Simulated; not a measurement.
With the unnamed program at the PBE level (PAW), MgSe in the rock salt structure (Fm-3m) relaxes to a = 5.508 Å. Mg has 6 nearest neighbours from 2.75 Å (octahedral); Se has 6 nearest neighbours from 2.75 Å (octahedral). Against the elements it lies at -1241 meV/atom, with no fitted shifts.

It is gapped at this level: 1.77 eV (indirect). The valence maximum lies at Γ and the conduction minimum at X (3 equivalent valleys). Electrons at the band edge weigh 0.24, 0.24, 0.48 mₑ (principal values).

An equation-of-state fit gives a bulk modulus of 606 kbar.

Measured, for comparison: a (Å) 5.460 [room temperature; as given in M J Lucero, T M Henderson, G E Scuseria, Journal of Physics Condensed Matter (2012), arXiv:1111.4515] against 5.508; ΔH_f (eV/atom) -1.52 [room temperature; 298 K; as given in Yubo Zhang, Daniil A. Kitchaev, Julia Yang et al., npj Computational Materials (2018), doi:10.1038/s41524-018-0065-z] against -1.24. The calculation is for a static lattice.

Symmetry was held in the PBE relaxation. The references are the lowest solids computed at this level, not always the standard phases. Spin–orbit coupling is left out wherever it is not named.

Potentials: the later of the program's two PAW sets.
